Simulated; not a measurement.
For bcc Cr run without spin polarisation, PBEsol (PAW) gives:

- equilibrium lattice constant a = 2.815 Å

What does HSE06 (plane waves, PAW) give for the antiferromagnetic crystal?


- lattice constant a: 3.056 Å (increases by 8.6 %)

For comparison: lattice constant a 2.877 Å (measured, corrected for temperature and zero-point phonon effects; as tabulated in Levämäki et al. (2014), arXiv:1402.3671).

Changes are worked out from the printed values.

Unless a cell is named, each level is at its own relaxed cell (PBEsol 11.15, HSE06 14.27 Å³/atom).

The HSE06 run has opposed moments of about 3.2 μB per atom, and the PBEsol run has none, so the change in lattice constant includes that of the magnetic state.

Caveats: HSE06's cell is over a tenth larger in volume than the measured one; the commensurate order stands in for chromium's spin-density wave (HSE06). The program's density-functional and Hartree–Fock values are scalar-relativistic unless marked +SOC, with PAW data made under PBE.
